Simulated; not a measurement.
**SiN₂H (doublet): one geometry, many settings at a displaced geometry (v2)**

What do other methods and options give for SiN₂H (doublet) at this geometry, and how long do they take?

Program: an electronic-structure code, Gaussian basis. Level of theory: the settings change from run to run. These are calculated values, not measurements.

23 further runs of the same task are left out: 4 for a known fault of the program, 6 that didn't finish, 13 set aside as unsound or not needed. Runs told in other sessions of the task aren't counted.

## 1. The system

The geometry is a PBE0/def2-TZVP stationary point (not a proven minimum) with its atoms shifted at random (size 0.100 Å).

4 atoms, charge 0, spin multiplicity 2.

Atoms are counted from 1 here; the program's logs count them from 0.

Bond lengths: Si1–N2 1.652 Å, Si1–N3 1.646 Å, Si1–H4 1.496 Å, N2–N3 1.516 Å. Angles: N2–Si1–N3 54.7°, N2–Si1–H4 148.7°, N3–Si1–H4 155.7°, Si1–N2–N3 62.4°, Si1–N3–N2 62.8°.

## 2. CCSDT(Q)/B on UHF/STO-3G

in.yaml

```yaml
crystal:
  periodic: [false, false, false]
  atoms:
    - {symbol: Si, position_ang: [0.062176, 0.005245, 0.689414]}
    - {symbol: N, position_ang: [-0.102698, -0.759588, -0.765642]}
    - {symbol: N, position_ang: [-0.026078, 0.754402, -0.773822]}
    - {symbol: H, position_ang: [0.057031, -0.074075, 2.182928]}
basis:
  gaussian: {orbitals: STO-3G, point_charges: [{charge: -1.00, position_ang: [2.633, 0.742, 0.499]}]}
magnetization: {spin_polarized: true, initial_magnetization: 1}
correlation: {method: ccsdt_q_b, electrons: outside_noble_gas}
scf: {lower_state_search: off}
output: {forces: true}
```

Command:

```bash
> dft run in.yaml --threads 1 --pin off --events-out ev --progress --plain --max-ram 2393MiB
```

Output:

```text
Functional definition: HF
  name "HF"
  cite "Fock, Z. Phys. 61, 126 (1930) doi:10.1007/BF01340294"
  parent pbe
  exchange = exact_x
  correlation = 0
these checks for a lower state are left out or cut short: starts, cluster_reference, orbital_swaps, neighbouring_geometries, increment
364 factors; integrals over basis functions are off by at most 2.9e-8 eV
mean field evaluation 1: about -10703.3006 eV, gradient 2.1e1 eV
mean field evaluation 2: about -10703.3682 eV, gradient 2.1e1 eV
mean field evaluation 4: about -10707.8787 eV, gradient 2.6e0 eV
mean field evaluation 8: about -10708.2302 eV, gradient 2.6e-1 eV
mean field -10708.23053528 eV, -393.5202138721 hartree, gradient 1.8e-6 eV, S^2 1.150091; 0 other end points of the search recorded, 0 dependent functions left out
7 core orbitals not correlated: weight in the atoms' cores, before any rotation towards them, 0.999 or more for the frozen orbitals, at most 0.000 for the correlated occupied ones
reference -10708.23053528 eV, -393.5202138721 hartree; 8, 7 occupied and 5, 6 virtual orbitals, 364 factors
second order -3.67298685 eV of doubles, -0.00000000 eV of singles
cycle   1  -4.20209618 eV  change   -5.3e-1 eV  update   1.1e-1
cycle   2  -4.76608866 eV  change   -5.6e-1 eV  update   6.5e-2
cycle   3  -5.07430696 eV  change   -3.1e-1 eV  update   4.4e-2
cycle   4  -5.12956807 eV  change   -5.5e-2 eV  update   2.2e-2
cycle   5  -5.15828508 eV  change   -2.9e-2 eV  update   1.2e-2
cycle   6  -5.18741771 eV  change   -2.9e-2 eV  update   7.0e-3
cycle   7  -5.19432441 eV  change   -6.9e-3 eV  update   3.5e-3
cycle   8  -5.19632539 eV  change   -2.0e-3 eV  update   1.6e-3
cycle   9  -5.19858562 eV  change   -2.3e-3 eV  update   7.4e-4
cycle  10  -5.19871198 eV  change   -1.3e-4 eV  update   3.7e-4
cycle  11  -5.19875592 eV  change   -4.4e-5 eV  update   2.0e-4
cycle  12  -5.19865097 eV  change    1.0e-4 eV  update   1.2e-4
cycle  13  -5.19858808 eV  change    6.3e-5 eV  update   8.6e-5
cycle  14  -5.19866571 eV  change   -7.8e-5 eV  update   6.3e-5
cycle  15  -5.19873537 eV  change   -7.0e-5 eV  update   4.2e-5
cycle  16  -5.19874743 eV  change   -1.2e-5 eV  update   3.0e-5
cycle  17  -5.19873084 eV  change    1.7e-5 eV  update   2.3e-5
cycle  18  -5.19870874 eV  change    2.2e-5 eV  update   1.6e-5
cycle  19  -5.19869412 eV  change    1.5e-5 eV  update   1.1e-5
cycle  20  -5.19870273 eV  change   -8.6e-6 eV  update   7.2e-6
cycle  21  -5.19871273 eV  change   -1.0e-5 eV  update   4.9e-6
cycle  22  -5.19872299 eV  change   -1.0e-5 eV  update   3.3e-6
cycle  23  -5.19872508 eV  change   -2.1e-6 eV  update   1.7e-6
cycle  24  -5.19872528 eV  change   -2.0e-7 eV  update   1.0e-6
perturbative correction -0.03203278 eV, -0.0011771829 hartree
the calculation of the forces begins
mean field evaluation 16: about -10708.1618 eV, gradient 1.3e-1 eV
Total energy: -10713.46129333 eV, -393.7124406851 hartree
Atom 0 at     0.062176     0.005245     0.689414 Å, force     1.900319     0.153417     6.446555 eV/Å
Atom 1 at    -0.102698    -0.759588    -0.765642 Å, force    -0.535049    -4.368343    -2.603932 eV/Å
Atom 2 at    -0.026078     0.754402    -0.773822 Å, force    -0.524434     4.498769    -3.203712 eV/Å
Atom 3 at     0.057031    -0.074075     2.182928 Å, force     0.020464     0.082816    -1.036865 eV/Å
Dipole moment:     0.216244     0.057930     0.891807 e Å
Checks for a lower state left out: starts, cluster_reference, orbital_swaps, neighbouring_geometries, increment
```

Wall time 22 s (1 thread of Arm Neoverse V1, shared host); peak memory 0.62 GiB.

From the report: ⟨S²⟩ of the determinant 1.150 (pure doublet: 0.75); correlation -5.2308 eV; T1 0.052; largest double amplitude 0.15.

## 3. MP2 on UHF/cc-pVDZ

Edit in.yaml of step 2 so:

```diff
@@ -8,5 +8,5 @@
 basis:
-  gaussian: {orbitals: STO-3G, point_charges: [{charge: -1.00, position_ang: [2.633, 0.742, 0.499]}]}
+  gaussian: {orbitals: cc-pVDZ}
 magnetization: {spin_polarized: true, initial_magnetization: 1}
-correlation: {method: ccsdt_q_b, electrons: outside_noble_gas}
+correlation: {method: mp2, electrons: outside_noble_gas}
 scf: {lower_state_search: off}
```

Same command.

Output:

```text
Functional definition: HF
  name "HF"
  cite "Fock, Z. Phys. 61, 126 (1930) doi:10.1007/BF01340294"
  parent pbe
  exchange = exact_x
  correlation = 0
these checks for a lower state are left out or cut short: starts, cluster_reference, orbital_swaps, neighbouring_geometries, increment
503 factors; integrals over basis functions are off by at most 1.0e-3 eV
mean field evaluation 1: about -10832.3628 eV, gradient 2.3e1 eV
mean field evaluation 2: about -10832.3704 eV, gradient 2.3e1 eV
mean field evaluation 4: about -10835.8430 eV, gradient 2.8e0 eV
mean field evaluation 8: about -10836.0878 eV, gradient 3.6e-1 eV
mean field evaluation 16: about -10836.0963 eV, gradient 1.8e-6 eV
mean field -10836.09627166 eV, -398.2191930138 hartree, gradient 1.8e-6 eV, S^2 1.026448; 0 other end points of the search recorded, 0 dependent functions left out
7 core orbitals not correlated: weight in the atoms' cores, before any rotation towards them, 1.000 or more for the frozen orbitals, at most 0.000 for the correlated occupied ones
reference -10836.09627166 eV, -398.2191930138 hartree; 8, 7 occupied and 36, 37 virtual orbitals, 503 factors
second order -10.40561845 eV of doubles, -0.00000000 eV of singles
the calculation of the forces begins
Total energy: -10846.50189011 eV, -398.6015924387 hartree
Atom 0 at     0.062176     0.005245     0.689414 Å, force    -0.369494    -0.228675     2.066818 eV/Å
Atom 1 at    -0.102698    -0.759588    -0.765642 Å, force     0.009960    -0.826081    -0.780406 eV/Å
Atom 2 at    -0.026078     0.754402    -0.773822 Å, force     0.107847     0.933235    -0.821958 eV/Å
Atom 3 at     0.057031    -0.074075     2.182928 Å, force     0.251687     0.121521    -0.464454 eV/Å
Dipole moment:     0.135020     0.002640     1.179686 e Å
Checks for a lower state left out: starts, cluster_reference, orbital_swaps, neighbouring_geometries, increment
```

Wall time 0.99 s (1 thread of Arm Neoverse V1, shared host).

From the report: ⟨S²⟩ of the determinant 1.026 (pure doublet: 0.75).

## 4. HF (ROHF)/6-31G

in.yaml

```yaml
crystal:
  periodic: [false, false, false]
  atoms:
    - {symbol: Si, position_ang: [0.062176, 0.005245, 0.689414]}
    - {symbol: N, position_ang: [-0.102698, -0.759588, -0.765642]}
    - {symbol: N, position_ang: [-0.026078, 0.754402, -0.773822]}
    - {symbol: H, position_ang: [0.057031, -0.074075, 2.182928]}
basis:
  gaussian: {orbitals: 6-31G}
magnetization: {spin_polarized: false, initial_magnetization: 1}
hamiltonian: {xc: hf}
output: {forces: true, orbitals: {seedname: orbitals}}
```

Same command.

Output:

```text
Functional definition: HF
  name "HF"
  cite "Fock, Z. Phys. 61, 126 (1930) doi:10.1007/BF01340294"
  parent pbe
  exchange = exact_x
  correlation = 0
439 factors; integrals over basis functions are off by at most 1.7e-4 eV
mean field evaluation 1: about -10828.0178 eV, gradient 3.0e1 eV
mean field evaluation 2: about -10828.0240 eV, gradient 3.0e1 eV
mean field evaluation 4: about -10830.7770 eV, gradient 9.7e0 eV
mean field evaluation 8: about -10831.1470 eV, gradient 1.7e-1 eV
mean field evaluation 16: about -10831.1475 eV, gradient 8.9e-4 eV
mean field evaluation 32: about -10821.7473 eV, gradient 2.3e1 eV
mean field evaluation 64: about -10827.5582 eV, gradient 2.3e1 eV
mean field evaluation 96: about -10822.1356 eV, gradient 2.7e1 eV
mean field evaluation 128: about -10826.6287 eV, gradient 8.0e0 eV
mean field evaluation 160: about -10831.1475 eV, gradient 2.2e-4 eV
mean field -10831.19591720 eV, -398.0391083087 hartree, gradient 7.0e-6 eV, S^2 0.750000; 4 other end points of the search recorded, 0 dependent functions left out
the calculation of the forces begins
reference -10831.19591720 eV, -398.0391083087 hartree; 15, 14 occupied and 18, 19 virtual orbitals, 439 factors
Total energy: -10831.19591720 eV, -398.0391083087 hartree
Atom 0 at     0.062176     0.005245     0.689414 Å, force     0.374223     1.489236     6.413169 eV/Å
Atom 1 at    -0.102698    -0.759588    -0.765642 Å, force    -0.479150    -2.915382    -4.367670 eV/Å
Atom 2 at    -0.026078     0.754402    -0.773822 Å, force     0.004133     1.344768    -1.336087 eV/Å
Atom 3 at     0.057031    -0.074075     2.182928 Å, force     0.100794     0.081378    -0.709412 eV/Å
Dipole moment:     0.112025    -0.073036     1.351902 e Å
```

Run time: 0.75 s. Hardware: 1 thread of Arm Neoverse V1, shared host.

## 5. BCCD(T)/cc-pVDZ

Edit in.yaml of step 4 so:

```diff
@@ -8,5 +8,5 @@
 basis:
-  gaussian: {orbitals: 6-31G}
-magnetization: {spin_polarized: false, initial_magnetization: 1}
-hamiltonian: {xc: hf}
-output: {forces: true, orbitals: {seedname: orbitals}}
+  gaussian: {orbitals: cc-pVDZ}
+magnetization: {spin_polarized: true, initial_magnetization: 1}
+hamiltonian: {xc: {name: PBE0}}
+correlation: {method: bccd_t, electrons: valence}
```

Same command.

Output:

```text
Functional definition: PBE0
  name "PBE0"
  cite "Adamo & Barone, J. Chem. Phys. 110, 6158 (1999) doi:10.1063/1.478522"
  cite "Perdew, Burke & Ernzerhof, Phys. Rev. Lett. 77, 3865 (1996) doi:10.1103/PhysRevLett.77.3865"
  parent pbe
  parameter a = 0.25
  parameter kappa = 0.804
  parameter beta = 0.06672455060314922
  exchange = (1 - a)*pbe_x(kappa = kappa, mu = beta*pi^2/3) + a*exact_x
  correlation = pbe_c(beta = beta)
503 factors; integrals over basis functions are off by at most 1.0e-3 eV
mean field evaluation 1: about -10854.8180 eV, gradient 3.5e1 eV
mean field evaluation 2: about -10854.9408 eV, gradient 3.5e1 eV
mean field evaluation 4: about -10861.3940 eV, gradient 4.0e0 eV
mean field evaluation 8: about -10861.5636 eV, gradient 6.7e-1 eV
mean field evaluation 16: about -10861.5675 eV, gradient 9.5e-4 eV
mean field evaluation 32: about -10861.5663 eV, gradient 1.4e-1 eV
mean field evaluation 64: about -10855.9893 eV, gradient 5.3e0 eV
mean field -10861.56754044 eV, -399.1552448763 hartree, gradient 3.3e-6 eV, S^2 0.797811; 3 other end points of the search recorded, 0 dependent functions left out
7 core orbitals not correlated: weight in the atoms' cores, before any rotation towards them, 1.000 or more for the frozen orbitals, at most 0.000 for the correlated occupied ones
reference -10835.43631038 eV, -398.1949398841 hartree; 8, 7 occupied and 36, 37 virtual orbitals, 503 factors
second order -11.71496397 eV of doubles, -0.35875854 eV of singles
cycle   1  -11.17317828 eV  change    8.9e-1 eV  update   1.4e-1
cycle   2  -11.66642854 eV  change   -4.9e-1 eV  update   5.5e-2
cycle   3  -11.78643111 eV  change   -1.2e-1 eV  update   2.2e-2
cycle   4  -11.81367594 eV  change   -2.7e-2 eV  update   1.2e-2
cycle   5  -11.81280441 eV  change    8.7e-4 eV  update   6.1e-3
cycle   6  -11.81051994 eV  change    2.3e-3 eV  update   2.8e-3
cycle   7  -11.80900774 eV  change    1.5e-3 eV  update   1.2e-3
cycle   8  -11.80885164 eV  change    1.6e-4 eV  update   5.6e-4
cycle   9  -11.80877064 eV  change    8.1e-5 eV  update   3.5e-4
cycle  10  -11.80856539 eV  change    2.1e-4 eV  update   1.9e-4
cycle  11  -11.80853668 eV  change    2.9e-5 eV  update   1.3e-4
cycle  12  -11.80860573 eV  change   -6.9e-5 eV  update   9.5e-5
cycle  13  -11.80859944 eV  change    6.3e-6 eV  update   7.2e-5
cycle  14  -11.80869054 eV  change   -9.1e-5 eV  update   5.4e-5
cycle  15  -11.80865294 eV  change    3.8e-5 eV  update   3.9e-5
cycle  16  -11.80863910 eV  change    1.4e-5 eV  update   2.3e-5
cycle  17  -11.80863814 eV  change    9.6e-7 eV  update   1.3e-5
perturbative correction -0.63903027 eV, -0.0234839293 hartree
Total energy: -10847.88397879 eV, -398.6523832607 hartree
```

Run time: 6 s. Hardware: 1 thread of Arm Neoverse V1, shared host.

From the report: ⟨S²⟩ of the determinant 0.798 (pure doublet: 0.75); correlation -12.4477 eV; largest double amplitude 0.08.

## 6. The runs in one table

```
                                           level         correlated  functions  energy (eV)    time
CCSDT(Q)/B on UHF/STO-3G (beside a point charge)  outside noble gas         20  -10713.4613    22 s
                              MP2 on UHF/cc-pVDZ  outside noble gas         51  -10846.5019  0.99 s
                                 HF (ROHF)/6-31G                            33  -10831.1959  0.75 s
              BCCD(T)/cc-pVDZ (on PBE0 orbitals)            valence         51  -10847.8840     6 s
```

## 7. Summary of results

```
quantity                                                   value
    runs                                                       4
quickest                                 HF (ROHF)/6-31G, 0.75 s
 slowest  CCSDT(Q)/B on UHF/STO-3G (beside a point charge), 22 s
```

In words: Total energies in different bases, with other cores or another treatment of relativity can't be set against each other. CCSDT(Q)/B on UHF/STO-3G (beside a point charge) took 29 times as long as HF (ROHF)/6-31G; the jobs differ in more than the method.
